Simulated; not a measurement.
Al4C3 in space group R-3m (No. 166; Al on 6c, Al on 6c, C on 6c, C on 3a), DFT-LDA with PAW potentials, all energies at zero smearing, with the estimated change up to a 700 eV cutoff added, with one set of potentials and settings (totals compare only within such a set). Cell of 7 atoms (4 Al, 3 C): -2781.456 eV.

| element | reference phase | E (eV/atom) |
|---|---|---|
| Al | Fm-3m, 1 atoms in the cell | -512.8755 |
| C | Fd-3m, 2 atoms in the cell | -242.9976 |

Formation energy per atom, worked out: (-2781.456 − 4×(-512.8755) − 3×(-242.9976))/7 = -0.137 eV/atom (-13 kJ per mol of atoms), at 0 K, without zero-point energy or fitted corrections.

Measured, for comparison: ΔH_f (eV/atom) -0.32 [room temperature; 298 K; as given in Amanda Wang, Ryan Kingsbury, Matthew McDermott et al., Scientific Reports (2021), doi:10.1038/s41598-021-94550-5] against -0.14. The calculation is for a static lattice.

The first step of the workflow began from a Materials Project structure, measured or hypothetical; the Crystallography Open Database files this formula in space group No. 166, but the cells were not matched. Its standing as an ambient phase is unchecked. The LDA relaxation kept the symmetry of its start; its stability against distortions is not shown here. The references are the lowest solids computed at this level, not always the standard phases.

Potentials: the later of the program's two PAW sets.
